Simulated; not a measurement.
# AlSiH (triplet): one geometry, many settings at distance Al2–H3 = 2.546 Å

What do other methods and options give for AlSiH (triplet) at this geometry, and how long do they take?

Method: the settings change from run to run; program: unnamed code, Gaussian basis.

22 further runs of the same task are left out: 3 for a mislabelled method, 1 for a known fault of the program, 13 that didn't finish, 5 set aside as unsound or not needed.

## Step 1: What is computed

The geometry derives from a PBE0/def2-TZVP stationary point (not a proven minimum). One bond is set to the value named and the two fragments are kept rigid.

3 atoms, charge 0, spin multiplicity 3.

Atoms are counted from 1 here; the program's logs count them from 0.

Bond lengths: Si1–Al2 2.333 Å.

## Step 2: NEVPT2(2,5)/6-31G

The input, in.yaml:

```yaml
crystal:
  periodic: [false, false, false]
  atoms:
    - {symbol: Si, position_ang: [0.000000, 0.000000, -2.404311]}
    - {symbol: Al, position_ang: [0.000000, 0.000000, -0.070844]}
    - {symbol: H, position_ang: [0.000000, 0.000000, 2.475156]}
basis:
  gaussian: {orbitals: 6-31G, fitting: {mean_field: def2-universal-jkfit}}
magnetization: {spin_polarized: false, initial_magnetization: 2}
correlation: {method: sc_nevpt2, electrons: valence, active_space: {window: {electrons: 2, orbitals: 5}, states: [{multiplicity: 3, weights: [0.5, 1, 1, 0.5]}], root: 2}}
output: {forces: true}
```

Command:

```bash
> dft run in.yaml --threads 1 --pin off --events-out ev --progress --plain --max-ram 2393MiB
```

Standard output, shortened:

```text
Functional definition: HF
  name "HF"
  cite "Fock, Z. Phys. 61, 126 (1930) doi:10.1007/BF01340294"
  parent pbe
[...]
274 factors; integrals over basis functions are off by at most 1.3e-1 eV
[...]
mean field -14454.86772748 eV, -531.2065911236 hartree, gradient 6.6e-7 eV, S^2 2.000000; 6 other end points of the search recorded, 0 dependent functions left out
reference -14454.86772748 eV, -531.2065911236 hartree; 15, 13 occupied and 13, 15 virtual orbitals, 274 factors
state -14454.61733809 eV, -531.1973894834 hartree
state -14453.05640981 eV, -531.1400264269 hartree
state -14453.05640981 eV, -531.1400264269 hartree
state -14452.20581372 eV, -531.1087675973 hartree
state -14454.61733809 eV, -531.1973894834 hartree; corrected -14456.83795112 eV, -531.2789955070 hartree
state -14453.05640981 eV, -531.1400264269 hartree; corrected -14454.86847110 eV, -531.2066184510 hartree
state -14453.05640981 eV, -531.1400264269 hartree; corrected -14454.86847110 eV, -531.2066184510 hartree
state -14452.20581372 eV, -531.1087675973 hartree; corrected -14453.95486567 eV, -531.1730440709 hartree
state -14453.37405907 eV, -531.1516998218 hartree
state -14453.18883703 eV, -531.1448930376 hartree
state -14450.80035432 eV, -531.0571179169 hartree
state -14450.34981269 eV, -531.0405608175 hartree
state -14453.37405907 eV, -531.1516998218 hartree; corrected -14455.70134683 eV, -531.2372260697 hartree
state -14453.18883703 eV, -531.1448930376 hartree; corrected -14454.99284798 eV, -531.2111892172 hartree
state -14450.80035432 eV, -531.0571179169 hartree; corrected -14452.52418792 eV, -531.1204676333 hartree
state -14450.34981269 eV, -531.0405608175 hartree; corrected -14452.95163302 eV, -531.1361759511 hartree
state -14454.61733809 eV, -531.1973894834 hartree; corrected -14456.83795112 eV, -531.2789955070 hartree
state -14453.05640981 eV, -531.1400264269 hartree; corrected -14454.86847110 eV, -531.2066184510 hartree
state -14453.05640981 eV, -531.1400264269 hartree; corrected -14454.86847110 eV, -531.2066184510 hartree
state -14452.20581372 eV, -531.1087675973 hartree; corrected -14453.95486567 eV, -531.1730440709 hartree
[...]
Total energy: -14454.86847110 eV, -531.2066184510 hartree
Atom 0 at     0.000000     0.000000    -2.404311 Å, force     0.000000    -0.000000    -3.645431 eV/Å
Atom 1 at     0.000000     0.000000    -0.070844 Å, force    -0.000000     0.000000     4.343391 eV/Å
Atom 2 at     0.000000     0.000000     2.475156 Å, force     0.000000     0.000000    -0.697960 eV/Å
Dipole moment:     0.000000    -0.000000    -0.403197 e Å
```

It took 1.3 s on 1 thread of Arm Neoverse V1, shared host.

From the report: 8 determinants; active occupations (of the averaged states) 0.67, 0.57, 0.57, 0.09, 0.09.

## Step 3: HF/6-31G

The input, in.yaml:

```yaml
crystal:
  periodic: [false, false, false]
  atoms:
    - {symbol: Si, position_ang: [0.000000, 0.000000, -2.404311]}
    - {symbol: Al, position_ang: [0.000000, 0.000000, -0.070844]}
    - {symbol: H, position_ang: [0.000000, 0.000000, 2.475156]}
basis:
  gaussian: {orbitals: 6-31G}
magnetization: {spin_polarized: false, initial_magnetization: 2}
hamiltonian: {xc: hf}
scf: {lower_state_search: light}
output: {orbitals: {seedname: orbitals}}
```

Same command.

Standard output:

```text
Functional definition: HF
  name "HF"
  cite "Fock, Z. Phys. 61, 126 (1930) doi:10.1007/BF01340294"
  parent pbe
  exchange = exact_x
  correlation = 0
310 factors; integrals over basis functions are off by at most 1.1e-4 eV
mean field evaluation 1: about -14454.0307 eV, gradient 8.9e0 eV
mean field evaluation 2: about -14454.0325 eV, gradient 8.9e0 eV
mean field evaluation 4: about -14454.8496 eV, gradient 1.2e0 eV
mean field evaluation 8: about -14454.8674 eV, gradient 3.8e-4 eV
mean field evaluation 16: about -14449.7584 eV, gradient 8.8e0 eV
mean field evaluation 32: about -14443.3756 eV, gradient 7.4e0 eV
mean field evaluation 64: about -14453.3628 eV, gradient 1.8e0 eV
mean field -14454.86741472 eV, -531.2065796299 hartree, gradient 6.1e-6 eV, S^2 2.000000; 3 other end points of the search recorded, 0 dependent functions left out
reference -14454.86741472 eV, -531.2065796299 hartree; 15, 13 occupied and 13, 15 virtual orbitals, 310 factors
Total energy: -14454.86741472 eV, -531.2065796299 hartree
```

Wall time 0.45 s (1 thread of Arm Neoverse V1, shared host).

## Step 4: NEVPT4(SD)(2,8)/6-31G

The input, in.yaml:

```yaml
crystal:
  periodic: [false, false, false]
  atoms:
    - {symbol: Si, position_ang: [0.000000, 0.000000, -2.404311]}
    - {symbol: Al, position_ang: [0.000000, 0.000000, -0.070844]}
    - {symbol: H, position_ang: [0.000000, 0.000000, 2.475156]}
basis:
  gaussian: {orbitals: 6-31G, fitting: {mean_field: def2-universal-jkfit}}
magnetization: {spin_polarized: false, initial_magnetization: 2}
correlation: {method: fic_nevpt4_sd, electrons: outside_noble_gas, active_space: {window: {electrons: 2, orbitals: 8}}}
```

Same command.

Standard output, shortened:

```text
Functional definition: HF
  name "HF"
  cite "Fock, Z. Phys. 61, 126 (1930) doi:10.1007/BF01340294"
  parent pbe
[...]
274 factors; integrals over basis functions are off by at most 1.3e-1 eV
[...]
mean field -14454.86772771 eV, -531.2065911322 hartree, gradient 6.6e-7 eV, S^2 2.000000; 6 other end points of the search recorded, 0 dependent functions left out
reference -14454.86772771 eV, -531.2065911322 hartree; 15, 13 occupied and 13, 15 virtual orbitals, 274 factors
state -14455.00930429 eV, -531.2117939756 hartree
state -14455.00930429 eV, -531.2117939756 hartree; corrected -14457.60054094 eV, -531.3070201658 hartree
WARN: 2 active orbitals are nearly empty or full. The corrections depend on them more than the energy does, and are more stable in an active space without them
Total energy: -14457.60054094 eV, -531.3070201658 hartree
```

Run time: 2.5 s. Hardware: 1 thread of Arm Neoverse V1, shared host.

From the report: 18 determinants; active occupations 0.99, 0.99, 0.01, 0.01, 0.00, 0.00, 0.00, 0.00. The report marks this result as in doubt.

## Step 5: CISDT/6-31G

The input, in.yaml:

```yaml
crystal:
  periodic: [false, false, false]
  atoms:
    - {symbol: Si, position_ang: [0.000000, 0.000000, -2.404311]}
    - {symbol: Al, position_ang: [0.000000, 0.000000, -0.070844]}
    - {symbol: H, position_ang: [0.000000, 0.000000, 2.475156]}
basis:
  gaussian: {orbitals: 6-31G}
magnetization: {spin_polarized: false, initial_magnetization: 2}
correlation: {active_space: {ras: {orbitals: [3, 2, 13], electrons: 8, max_holes: 3, max_particles: 3}, fixed_orbitals: true}}
scf: {lower_state_search: off}
output: {forces: true}
```

Same command.

Standard output, shortened:

```text
Functional definition: HF
  name "HF"
  cite "Fock, Z. Phys. 61, 126 (1930) doi:10.1007/BF01340294"
  parent pbe
[...]
310 factors; integrals over basis functions are off by at most 1.1e-4 eV
[...]
mean field -14454.86741472 eV, -531.2065796299 hartree, gradient 3.3e-6 eV, S^2 2.000000; 0 other end points of the search recorded, 0 dependent functions left out
reference -14454.86741472 eV, -531.2065796299 hartree; 15, 13 occupied and 13, 15 virtual orbitals, 310 factors
state -14457.83066992 eV, -531.3154772498 hartree
[...]
Total energy: -14457.83066992 eV, -531.3154772498 hartree
Atom 0 at     0.000000     0.000000    -2.404311 Å, force     0.000000    -0.000000    -1.523791 eV/Å
Atom 1 at     0.000000     0.000000    -0.070844 Å, force    -0.000000     0.000000     3.117260 eV/Å
Atom 2 at     0.000000     0.000000     2.475156 Å, force    -0.000000     0.000000    -1.593469 eV/Å
Dipole moment:    -0.000000     0.000000     0.015253 e Å
Checks for a lower state left out: starts, cluster_reference, orbital_swaps, neighbouring_geometries, increment
```

It took 2.3 s on 1 thread of Arm Neoverse V1, shared host.

From the report: 46,900 determinants.

## Step 6: MP2 on UHF/def2-SVPD

The input, in.yaml:

```yaml
crystal:
  periodic: [false, false, false]
  atoms:
    - {symbol: Si, position_ang: [0.000000, 0.000000, -2.404311]}
    - {symbol: Al, position_ang: [0.000000, 0.000000, -0.070844]}
    - {symbol: H, position_ang: [0.000000, 0.000000, 2.475156]}
basis:
  gaussian: {orbitals: def2-SVPD}
magnetization: {spin_polarized: true, initial_magnetization: 2}
correlation: {method: mp2, electrons: valence}
```

The command is unchanged.

Standard output, shortened:

```text
Functional definition: HF
  name "HF"
  cite "Fock, Z. Phys. 61, 126 (1930) doi:10.1007/BF01340294"
  parent pbe
[...]
521 factors; integrals over basis functions are off by at most 8.7e-4 eV
[...]
mean field -14452.29326869 eV, -531.1119815081 hartree, gradient 2.2e-6 eV, S^2 2.723597; 15 other end points of the search recorded, 0 dependent functions left out
10 core orbitals not correlated: weight in the atoms' cores, before any rotation towards them, 1.000 or more for the frozen orbitals, at most 0.000 for the correlated occupied ones
reference -14452.29326869 eV, -531.1119815081 hartree; 5, 3 occupied and 41, 43 virtual orbitals, 521 factors
second order -3.01119210 eV of doubles, -0.00000000 eV of singles
Total energy: -14455.30446079 eV, -531.2226407767 hartree
```

It took 2.7 s on 1 thread of Arm Neoverse V1, shared host.

From the report: ⟨S²⟩ of the determinant 2.724 (pure triplet: 2.00). The determinant is far from a pure spin state, so its energy mixes those of several spin states (harmless only where they are near-degenerate, as at dissociation).

## Step 7: CCSDT(Q)/B on ROHF/6-31G

The input, in.yaml:

```yaml
crystal:
  periodic: [false, false, false]
  atoms:
    - {symbol: Si, position_ang: [0.000000, 0.000000, -2.404311]}
    - {symbol: Al, position_ang: [0.000000, 0.000000, -0.070844]}
    - {symbol: H, position_ang: [0.000000, 0.000000, 2.475156]}
basis:
  gaussian: {orbitals: 6-31G}
magnetization: {spin_polarized: false, initial_magnetization: 2}
correlation: {method: ccsdt_q_b, electrons: valence}
output: {forces: true}
```

Launched as before.

Standard output, shortened:

```text
Functional definition: HF
  name "HF"
  cite "Fock, Z. Phys. 61, 126 (1930) doi:10.1007/BF01340294"
  parent pbe
[...]
541 factors; integrals over basis functions are off by at most 8.8e-8 eV
[...]
mean field -14454.86746032 eV, -531.2065813056 hartree, gradient 3.3e-6 eV, S^2 2.000000; 12 other end points of the search recorded, 0 dependent functions left out
[...]
determinant -14454.86746032 eV, -531.2065813056 hartree, with singles and doubles -14457.85225386 eV, -531.3162704453 hartree
determinant -14453.67937478 eV, -531.1629199674 hartree, with singles and doubles -14455.93515049 eV, -531.2458181956 hartree
determinant -14453.65846124 eV, -531.1621514089 hartree, with singles and doubles -14457.28396029 eV, -531.2953860416 hartree
determinant -14453.61628968 eV, -531.1606016329 hartree, with singles and doubles -14455.89486139 eV, -531.2443375985 hartree
[...]
unrestricted determinant -14455.56870240 eV, -531.2323514768 hartree, S^2 2.7776
10 core orbitals not correlated: weight in the atoms' cores, before any rotation towards them, 1.000 or more for the frozen orbitals, at most 0.000 for the correlated occupied ones
reference -14454.86746032 eV, -531.2065813056 hartree; 5, 3 occupied and 13, 15 virtual orbitals, 541 factors
second order -1.97349067 eV of doubles, -0.02875839 eV of singles
cycle   1  -2.49504926 eV  change   -4.9e-1 eV  update   1.2e-1
[...]
cycle  25  -3.18950207 eV  change   -4.4e-7 eV  update   4.3e-7
perturbative correction -0.01218676 eV, -0.0004478551 hartree
[...]
Total energy: -14458.06914914 eV, -531.3242411998 hartree
Atom 0 at     0.000000     0.000000    -2.404311 Å, force     0.000000     0.000000    -1.599801 eV/Å
Atom 1 at     0.000000     0.000000    -0.070844 Å, force     0.000000     0.000000     2.972960 eV/Å
Atom 2 at     0.000000     0.000000     2.475156 Å, force     0.000000    -0.000000    -1.373159 eV/Å
Dipole moment:     0.000000     0.000000     0.030496 e Å
```

Wall time 15 s (1 thread of Arm Neoverse V1, shared host).

From the report: correlation -3.2017 eV; T1 0.060; largest double amplitude 0.28.

## Step 8: All runs side by side

Where basis and cores are those of an earlier FCI/6-31G run (-14458.0711 eV), and the state is the same kind, the miss against it is given. † marks a result that the program doubts.

| level | correlated | functions | energy (eV) | from FCI (meV) | time |
| --- | --- | --- | --- | --- | --- |
| NEVPT2(2,5)/6-31G (excited root 2 of an average) | valence | 28 | -14454.8685 |  | 1.3 s |
| HF/6-31G |  | 28 | -14454.8674 | 3203.7 | 0.45 s |
| NEVPT4(SD)(2,8)/6-31G † | outside noble gas | 28 | -14457.6005 | 470.5 | 2.5 s |
| CISDT/6-31G | outside noble gas | 28 | -14457.8307 | 240.4 | 2.3 s |
| MP2 on UHF/def2-SVPD | valence | 56 | -14455.3045 |  | 2.7 s |
| CCSDT(Q)/B on ROHF/6-31G | valence | 28 | -14458.0691 | 1.9 | 15 s |

## Step 9: Summary of results

```
quantity                           value
    runs                               6
quickest                HF/6-31G, 0.45 s
 slowest  CCSDT(Q)/B on ROHF/6-31G, 15 s
```

What this shows: Total energies in different bases, with other cores or another treatment of relativity can't be set against each other. CCSDT(Q)/B on ROHF/6-31G took 32 times as long as HF/6-31G; the jobs differ in more than the method. Among the correlated runs with a miss given, it spans +2 to +471 meV. Hartree-Fock, CASSCF and CASCI lack dynamic correlation by design.
